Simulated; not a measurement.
**TiFe, first-principles data**

TiFe:
Space group Pm-3m (No. 221); a = b = c = 2.954 Å, α = β = γ = 90.00°

```json
[
 {"atom": "Ti", "site": "1b", "symmetry": "m-3m", "x": "0.5000", "y": "0.5000", "z": "0.5000"},
 {"atom": "Fe", "site": "1a", "symmetry": "m-3m", "x": "0.0000", "y": "0.0000", "z": "0.0000"}
]
```

Space group Pm-3m (No. 221), CsCl type; conventional cell a = 2.9543 Å, b = 2.9543 Å, c = 2.9543 Å, α = 90.00°, β = 90.00°, γ = 90.00°.

Method: PBE in a plane-wave PAW code. Structure relaxed to zero pressure with the same functional. Other levels are named where they apply.

### Cell and energy

```yaml
volume_per_atom: 12.89 Å³
density: 6.68 g/cm³
Formation energy from the elements (no fitted shifts): -0.42 eV/atom
```

### Electronic structure

```yaml
electronic_character: metallic (no gap)
Density of states at the Fermi level: 0.21 states/eV per atom (mean over ±0.08 eV)
```

### Magnetism

```yaml
magnetic_order: non-magnetic (starting moments vanished)
```

### Mechanics

```yaml
Bulk modulus (Birch–Murnaghan fit): 1920 kbar
Pressure derivative B′: 4.1
```

Measured values beside these (the calculation is for a static lattice, so differences also hold thermal and zero-point effects unless the basis says static lattice):

```tsv
quantity	measured	PBE	basis and source
ΔH_f (eV/atom)	-0.23	-0.42	room temperature; 298 K; as given in Amanda Wang, Ryan Kingsbury, Matthew McDermott et al., Scientific Reports (2021), doi:10.1038/s41598-021-94550-5
```

The workflow started from an entry of the Crystallography Open Database (COD). Its standing as an ambient phase is unchecked. The PBE relaxation kept the symmetry of its start; its stability against distortions is not shown here. The workflow began spin-polarised and lost its moments. The references are the lowest solids computed at this level, not always the standard phases.

Potentials: the later of the program's two PAW sets.
